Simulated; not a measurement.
# BNH₃ (quartet): correlated methods under varied settings at distance B1–H4 along a hydrogen transfer = 1.513 Å

What do other methods and options give for BNH₃ (quartet) at this geometry, and how long do they take?

Method: the settings change from run to run; program: unnamed code, Gaussian basis.

15 further runs of the same task are left out: 6 for a known fault of the program, 1 for a mislabelled method, 7 that didn't finish, 1 set aside as unsound or not needed.

### Step 1. The system

The geometry derives from fragments relaxed apart (PBE0/def2-TZVP) and kept rigid, so it is no stationary point. A hydrogen atom is moved between rigid fragments.

5 atoms, charge 0, spin multiplicity 4.

Atoms are counted from 1 here; the program's logs count them from 0.

Bond lengths: B1–H2 1.193 Å, B1–H3 1.193 Å, H4–N5 1.040 Å. Angles: H2–B1–H3 120.0°.

Coordinates:

```csv
atom,x (Å),y (Å),z (Å)
B1,-1.2959,0.0000,0.0000
H2,-1.8927,1.0336,0.0000
H3,-1.8927,-1.0336,0.0000
H4,0.2171,0.0000,0.0000
N5,1.2571,0.0000,0.0000
```

### Step 2. CCSD(T)/STO-3G

in.yaml reads:

```yaml
crystal:
  periodic: [false, false, false]
  atoms:
    - {symbol: B, position_ang: [-1.295948, 0.000000, 0.000000]}
    - {symbol: H, position_ang: [-1.892682, 1.033571, 0.000000]}
    - {symbol: H, position_ang: [-1.892682, -1.033571, 0.000000]}
    - {symbol: H, position_ang: [0.217052, 0.000000, 0.000000]}
    - {symbol: N, position_ang: [1.257052, 0.000000, 0.000000]}
basis:
  gaussian: {orbitals: STO-3G}
magnetization: {spin_polarized: false, initial_magnetization: 3}
hamiltonian: {xc: {name: r2SCAN}}
correlation: {method: ccsd_t, electrons: valence}
scf: {lower_state_search: off}
```

The run is started by

```bash
dft run in.yaml --threads 1 --pin off --events-out ev --progress --plain --max-ram 2393MiB
```

What it wrote (excerpt; [...] marks lines left out):

```text
Functional definition: r2SCAN
  name "r2SCAN"
  cite "Furness, Kaplan, Ning, Perdew & Sun, J. Phys. Chem. Lett. 11, 8208 (2020) doi:10.1021/acs.jpclett.0c02405"
  cite "Furness, Kaplan, Ning, Perdew & Sun, J. Phys. Chem. Lett. 11, 9248 (2020) doi:10.1021/acs.jpclett.0c03077"
  parent r2scan
[...]
167 factors; integrals over basis functions are off by at most 1.4e-5 eV
[...]
mean field -2178.18379890 eV, -80.0467781834 hartree, gradient 5.3e-6 eV, S^2 3.750000; 0 other end points of the search recorded, 0 dependent functions left out
2 core orbitals not correlated: weight in the atoms' cores, before any rotation towards them, 1.000 or more for the frozen orbitals, at most 0.000 for the correlated occupied ones
reference -2167.21957028 eV, -79.6438502137 hartree; 7, 4 occupied and 4, 7 virtual orbitals, 167 factors
second order -1.23238200 eV of doubles, -0.23029864 eV of singles
cycle   1  -1.85506910 eV  change   -3.9e-1 eV  update   4.8e-2
[...]
cycle   9  -2.06497681 eV  change    3.8e-6 eV  update   1.2e-5
perturbative correction -0.01392734 eV, -0.0005118204 hartree
Total energy: -2169.29847444 eV, -79.7202485323 hartree
Checks for a lower state left out: stability, starts, cluster_reference, orbital_swaps, neighbouring_geometries, increment
```

It took 0.78 s on 1 thread of Arm Neoverse V2, shared host.

From the report: correlation -2.0789 eV; T1 0.022; largest double amplitude 0.08. The orbitals are Kohn-Sham ones, so correlation energy and T1 don't compare with those on Hartree-Fock orbitals.

### Step 3. BCCD on ROHF/STO-3G

Edit in.yaml of step 2 so:

```diff
@@ -11,4 +11,3 @@
 magnetization: {spin_polarized: false, initial_magnetization: 3}
-hamiltonian: {xc: {name: r2SCAN}}
-correlation: {method: ccsd_t, electrons: valence}
-scf: {lower_state_search: off}
+correlation: {method: bccd, electrons: all}
+accuracy: high
```

The command is unchanged.

What it wrote (excerpt; [...] marks lines left out):

```text
Functional definition: HF
  name "HF"
  cite "Fock, Z. Phys. 61, 126 (1930) doi:10.1007/BF01340294"
  parent pbe
[...]
204 factors; integrals over basis functions are off by at most 8.5e-9 eV
[...]
mean field -2167.34398554 eV, -79.6484223900 hartree, gradient 2.0e-8 eV, S^2 3.750000; 1 other end points of the search recorded, 0 dependent functions left out
determinant -2167.34398554 eV, -79.6484223900 hartree, with singles and doubles -2169.31533271 eV, -79.7208680625 hartree
determinant -2165.43277629 eV, -79.5781867454 hartree, with singles and doubles -2167.64064442 eV, -79.6593244027 hartree
reference -2167.34398554 eV, -79.6484223900 hartree; 9, 6 occupied and 4, 7 virtual orbitals, 204 factors
second order -1.17827427 eV of doubles, -0.16076738 eV of singles
cycle   1  -1.97341821 eV  change   -2.1e-3 eV  update   5.2e-3
[...]
cycle  19  -1.96788323 eV  change  -3.6e-10 eV  update  3.3e-10
Total energy: -2169.31186877 eV, -79.7207407648 hartree
```

It took 0.36 s on 1 thread of Arm Neoverse V2, shared host.

From the report: correlation -1.9679 eV; largest double amplitude 0.08.

### Step 4. CASSCF(7,6)/cc-pVDZ

Edit in.yaml of step 3 so:

```diff
@@ -9,5 +9,4 @@
 basis:
-  gaussian: {orbitals: STO-3G}
+  gaussian: {orbitals: cc-pVDZ}
 magnetization: {spin_polarized: false, initial_magnetization: 3}
-correlation: {method: bccd, electrons: all}
-accuracy: high
+correlation: {active_space: {window: {electrons: 7, orbitals: 6}}}
```

Launched as before.

What it wrote:

```text
Functional definition: HF
  name "HF"
  cite "Fock, Z. Phys. 61, 126 (1930) doi:10.1007/BF01340294"
  parent pbe
  exchange = exact_x
  correlation = 0
397 factors; integrals over basis functions are off by at most 1.2e-3 eV
mean field evaluation 1: about -2194.3155 eV, gradient 1.2e1 eV
mean field evaluation 2: about -2194.3156 eV, gradient 1.2e1 eV
mean field evaluation 4: about -2195.3641 eV, gradient 1.7e0 eV
mean field evaluation 8: about -2195.4018 eV, gradient 1.5e-3 eV
mean field evaluation 16: about -2187.4301 eV, gradient 7.1e-2 eV
mean field evaluation 32: about -2195.4013 eV, gradient 2.7e-1 eV
mean field -2195.40181545 eV, -80.6795286208 hartree, gradient 1.6e-6 eV, S^2 3.750000; 7 other end points of the search recorded, 0 dependent functions left out
reference -2195.40181545 eV, -80.6795286208 hartree; 9, 6 occupied and 34, 37 virtual orbitals, 397 factors
state -2196.16438182 eV, -80.7075524180 hartree
Total energy: -2196.16438182 eV, -80.7075524180 hartree
```

Wall time 0.78 s (1 thread of Arm Neoverse V2, shared host).

From the report: 90 determinants; active occupations 2.00, 1.98, 1.00, 1.00, 1.00, 0.02.

### Step 5. BCCD(T) on UHF/6-31G*

Edit in.yaml of step 4 so:

```diff
@@ -9,4 +9,4 @@
 basis:
-  gaussian: {orbitals: cc-pVDZ}
-magnetization: {spin_polarized: false, initial_magnetization: 3}
-correlation: {active_space: {window: {electrons: 7, orbitals: 6}}}
+  gaussian: {orbitals: "6-31G*"}
+magnetization: {spin_polarized: true, initial_magnetization: 3}
+correlation: {method: bccd_t, electrons: all}
```

Same command.

What it wrote (excerpt; [...] marks lines left out):

```text
Functional definition: HF
  name "HF"
  cite "Fock, Z. Phys. 61, 126 (1930) doi:10.1007/BF01340294"
  parent pbe
[...]
371 factors; integrals over basis functions are off by at most 6.9e-4 eV
[...]
mean field -2195.46597811 eV, -80.6818865552 hartree, gradient 9.9e-7 eV, S^2 3.776230; 3 other end points of the search recorded, 0 dependent functions left out
determinant -2195.46597811 eV, -80.6818865552 hartree, with singles and doubles -2201.02487859 eV, -80.8861723799 hartree
determinant -2193.96669035 eV, -80.6267887464 hartree, with singles and doubles -2199.75893218 eV, -80.8396497075 hartree
reference -2195.46597811 eV, -80.6818865552 hartree; 9, 6 occupied and 27, 30 virtual orbitals, 371 factors
second order -4.59358002 eV of doubles, -0.00000000 eV of singles
cycle   1  -5.55420558 eV  change    4.7e-3 eV  update   4.4e-3
[...]
cycle   7  -5.55262549 eV  change    4.5e-6 eV  update   1.1e-5
perturbative correction -0.09782789 eV, -0.0035951088 hartree
Total energy: -2201.11643149 eV, -80.8895368869 hartree
```

Run time: 1.2 s. Hardware: 1 thread of Arm Neoverse V2, shared host.

From the report: ⟨S²⟩ of the determinant 3.776 (pure quartet: 3.75); correlation -5.6505 eV; largest double amplitude 0.04.

### Step 6. All runs side by side

Where basis and cores are those of an earlier UCCSDT(Q)/cc-pVDZ run (-2201.8601 eV), and the state is the same kind, the miss against it is given.

```csv
level,correlated,functions,energy (eV),from UCCSDT(Q) (meV),time
CCSD(T)/STO-3G (on r2SCAN orbitals),valence,13,-2169.2985,,0.78 s
BCCD on ROHF/STO-3G,all,13,-2169.3119,,0.36 s
"CASSCF(7,6)/cc-pVDZ",,43,-2196.1644,5695.7,0.78 s
BCCD(T) on UHF/6-31G*,all,36,-2201.1164,,1.2 s
```

### Step 7. Outcome

```
quantity                         value
    runs                             4
quickest   BCCD on ROHF/STO-3G, 0.36 s
 slowest  BCCD(T) on UHF/6-31G*, 1.2 s
```

**Reading.** Total energies in different bases, with other cores or another treatment of relativity can't be set against each other. BCCD(T) on UHF/6-31G* took 3 times as long as BCCD on ROHF/STO-3G; the jobs differ in more than the method. Hartree-Fock, CASSCF and CASCI lack dynamic correlation by design.
